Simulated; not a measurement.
Results of r²SCAN+rVV10 (PAW) for chalcopyrite CuGaS2.

Run with plane-wave cutoff 560 eV, 10×10×10 k mesh, Fermi–Dirac smearing 0.01 eV, no spin polarisation, scalar-relativistic PAW data made under PBE.

Shape and atoms are relaxed at each volume.

The direct gap at Γ against volume; x = 100 ln(V/18.376 Å³). One gap is withheld.

```tsv
V (Å³/atom)	x	gap (eV)
17.641	-4.08	1.512
18.008	-2.02	1.395
18.376	0.00	1.282
18.743	1.98	1.175
19.111	3.92	?
```

Problem. Fit a straight line to the rows shown, give the volume deformation potential and predict the withheld gap.

Solution. Means of the 4 rows: x̄ = -1.030, ȳ = 1.3410 eV. Σ(x − x̄)(y − ȳ) = -1.1354 and Σ(x − x̄)² = 20.404, so the slope is -0.0556 eV per unit of x, and dE_g/d ln V = -5.6 eV. At x = 3.92: 1.3410 + (-0.0556) × (3.92 − (-1.030)) = 1.066 eV. The run gives 1.072 eV, 0.006 eV above the line, as the curve bends the same way over all rows.

Measured, for comparison: band gap 2.5 eV (temperature not stated, not corrected to a static lattice, direct or pseudo-direct at Γ; as tabulated in Ghosh et al. (2024), arXiv:2401.16805).

Spin–orbit coupling is not included.

Note: the bulk modulus comes from volumes at which shape and atoms were relaxed.

The program is a code for electronic structure.
